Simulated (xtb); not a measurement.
xtb input (GFN-FF):

```bash
xtb mol.xyz --gfnff --opt tight --chrg 0 --uhf 0
```
mol.xyz:
```
2

C     -0.00000000    -0.00000000    -1.11416072
S      0.00000000     0.00000000     0.41781027
```

Output:

```
-----------------------------------------------------------
     |                   =====================                   |
     |                           x T B                           |
     |                   =====================                   |
     |                         S. Grimme                         |
     |          Mulliken Center for Theoretical Chemistry        |
     |                    University of Bonn                     |
      -----------------------------------------------------------

   xtb is free software: you can redistribute it and/or modify it under
   the terms of the GNU Lesser General Public License as published by
   the Free Software Foundation, either version 3 of the License, or
   (at your option) any later version.

   xtb is distributed in the hope that it will be useful,
   but WITHOUT ANY WARRANTY; without even the implied warranty of
   MERCHANTABILITY or FITNESS FOR A PARTICULAR PURPOSE.  See the
   GNU Lesser General Public License for more details.

   Cite this work as:
   * C. Bannwarth, E. Caldeweyher, S. Ehlert, A. Hansen, P. Pracht,
     J. Seibert, S. Spicher, S. Grimme, WIREs Comput. Mol. Sci., 2020, 11,
     e01493. DOI: 10.1002/wcms.1493

   for GFN2-xTB:
   * C. Bannwarth, S. Ehlert and S. Grimme., J. Chem. Theory Comput., 2019,
     15, 1652-1671. DOI: 10.1021/acs.jctc.8b01176
   for GFN1-xTB:
   * S. Grimme, C. Bannwarth, P. Shushkov, J. Chem. Theory Comput., 2017,
     13, 1989-2009. DOI: 10.1021/acs.jctc.7b00118
   for GFN0-xTB:
   * P. Pracht, E. Caldeweyher, S. Ehlert, S. Grimme, ChemRxiv, 2019, preprint.
     DOI: 10.26434/chemrxiv.8326202.v1
   for GFN-FF:
   * S. Spicher and S. Grimme, Angew. Chem. Int. Ed., 2020, 59, 15665-15673.
     DOI: 10.1002/anie.202004239

   for ALPB and GBSA implicit solvation:
   * S. Ehlert, M. Stahn, S. Spicher, S. Grimme, J. Chem. Theory Comput.,
     2021, 17, 4250-4261. DOI: 10.1021/acs.jctc.1c00471

   for ddCOSMO and CPCM-X implicit solvation:
   * M. Stahn, S. Ehlert, S. Grimme, J. Phys. Chem. A,
     2023, XX, XXXX-XXXX. DOI: 10.1021/acs.jpca.3c04382

   for DFT-D4:
   * E. Caldeweyher, C. Bannwarth and S. Grimme, J. Chem. Phys., 2017,
     147, 034112. DOI: 10.1063/1.4993215
   * E. Caldeweyher, S. Ehlert, A. Hansen, H. Neugebauer, S. Spicher,
     C. Bannwarth and S. Grimme, J. Chem. Phys., 2019, 150, 154122.
     DOI: 10.1063/1.5090222
   * E. Caldeweyher, J.-M. Mewes, S. Ehlert and S. Grimme, Phys. Chem. Chem. Phys.
     2020, 22, 8499-8512. DOI: 10.1039/D0CP00502A

   for sTDA-xTB:
   * S. Grimme and C. Bannwarth, J. Chem. Phys., 2016, 145, 054103.
     DOI: 10.1063/1.4959605

   in the mass-spec context:
   * V. Asgeirsson, C. Bauer and S. Grimme, Chem. Sci., 2017, 8, 4879.
[...]

........................................................................
.............................. CYCLE    5 ..............................
........................................................................
     iter. time                 ...        0 min,  0.000 sec
 * total energy  :    -0.3472637 Eh     change       -0.2179095E-07 Eh
   gradient norm :     0.0001423 Eh/α   predicted    -0.2854652E-07 (  31.00%)
   displ. norm   :     0.0000974 α      lambda       -0.1057062E-07
   maximum displ.:     0.0000974 α      in ANC's #1, #1, #1, ...

   *** GEOMETRY OPTIMIZATION CONVERGED AFTER 5 ITERATIONS ***

------------------------------------------------------------------------
 total energy gain   :        -0.0043774 Eh       -2.7469 kcal/mol
 total RMSD          :         0.0569740 a0        0.0301 Å
 total power (kW/mol):        -2.2985894 (step)********** (real)
------------------------------------------------------------------------

 ANCopt (total)                0 d,  0 h,  0 min,  0.001 sec
 optimizer setup                ...        0 min,  0.000 sec ( 10.847%)
 model hessian                  ...        0 min,  0.000 sec (  2.346%)
 ANC generation                 ...        0 min,  0.000 sec ( 10.401%)
 coordinate transformation      ...        0 min,  0.000 sec (  3.126%)
 single point calculation       ...        0 min,  0.000 sec ( 14.885%)
 optimization log               ...        0 min,  0.000 sec ( 18.457%)
 hessian update                 ...        0 min,  0.000 sec (  1.303%)
 rational function              ...        0 min,  0.000 sec ( 14.718%)

================
 final structure:
================
2
 xtb: 6.7.1 (edcfbbe)
C            0.00000000000000       -0.00000000000000       -1.08401139982668
S            0.00000000000000        0.00000000000000        0.38766094982668
Note: The following floating-point exceptions are signalling: IEEE_DIVIDE_BY_ZERO IEEE_UNDERFLOW_FLAG IEEE_DENORMAL
normal termination of xtb

 Bond Distances (Angstroems)
 ---------------------------
C1-S2=1.4717         S2-C1=1.4717
 S  C  Rav=1.4717 sigma=0.0000  Rmin=1.4717  Rmax=1.4717     1

 selected bond angles (degree)
 --------------------

 selected dihedral angles (degree)
 ---------------------------------

           -------------------------------------------------
          |                Final Singlepoint                |
           -------------------------------------------------
         :::::::::::::::::::::::::::::::::::::::::::::::::::::
         ::                     SUMMARY                     ::
         :::::::::::::::::::::::::::::::::::::::::::::::::::::
         :: total energy              -0.347263731410 Eh    ::
         :: gradient norm              0.000142260620 Eh/a0 ::
         ::.................................................::
         :: bond energy               -0.370398104353 Eh    ::
         :: angle energy               0.000000000000 Eh    ::
         :: torsion energy             0.000000000000 Eh    ::
         :: repulsion energy           0.023541272271 Eh    ::
         :: electrostat energy        -0.000000091769 Eh    ::
         :: dispersion energy         -0.000406807560 Eh    ::
         :: HB energy                  0.000000000000 Eh    ::
         :: XB energy                  0.000000000000 Eh    ::
         :: bonded atm energy          0.000000000000 Eh    ::
         :: external energy            0.000000000000 Eh    ::
         :: add. restraining           0.000000000000 Eh    ::
         :: total charge               0.000000000000 e     ::
         :::::::::::::::::::::::::::::::::::::::::::::::::::::

           -------------------------------------------------
          |                Property Printout                |
           -------------------------------------------------

molecular dipole:
                 x           y           z       tot (Debye)
 q only:        0.000      -0.000      -0.001       0.004
           -------------------------------------------------
          |                Geometry Summary                 |
           -------------------------------------------------

      molecular mass/u    :       44.0755233
   center of mass at/Å    :        0.0000000      -0.0000000      -0.0133750
  moments of inertia/u·Å² :        0.0000000E+00   0.1892443E+02   0.1892443E+02
rotational constants/cm⁻¹ :             Infinity   0.8907867E+00   0.8907867E+00

 * 1 selected distances

     #   Z          #   Z                                           value/Å
     0   0          0   0                                         0.0000000 (max)

 * 0 distinct bonds (by element types)

   Z      Z             #   av. dist./Å        max./Å        min./Å

optimized geometry written to: xtbopt.xyz

           -------------------------------------------------
          | TOTAL ENERGY               -0.347263731410 Eh   |
          | GRADIENT NORM               0.000142260620 Eh/α |
           -------------------------------------------------
########################################################################
[WARNING] Runtime exception occurred
-1- gfnff_setup: Could not read topology file.
########################################################################

------------------------------------------------------------------------
------------------------------------------------------------------------
 total:
 SCF:
 ANC optimizer:
```
